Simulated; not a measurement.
With the unnamed program at the HSE06 level (PAW), MgSe in the rock salt structure (Fm-3m) relaxes to a = 5.466 Å. Mg has 6 nearest neighbours from 2.73 Å (octahedral); Se has 6 nearest neighbours from 2.73 Å (octahedral).

The Kohn–Sham gap is 2.66 eV (indirect). The valence maximum lies at Γ and the conduction minimum at X (3 equivalent valleys).

The bulk modulus is 662 kbar. Bader charges are Mg +1.68, Se -1.68 e.

Measured, for comparison: a (Å) 5.460 [room temperature; as given in M J Lucero, T M Henderson, G E Scuseria, Journal of Physics Condensed Matter (2012), arXiv:1111.4515] against 5.466. The calculation is for a static lattice.

The HSE06 relaxation kept the symmetry of its start. The hybrid was solved on a coarse mesh, the path and, where they were found, the r²SCAN edge points; its band edges are the extreme levels among these. Spin–orbit coupling is left out wherever it is not named.

Potentials: the later of the program's two PAW sets.
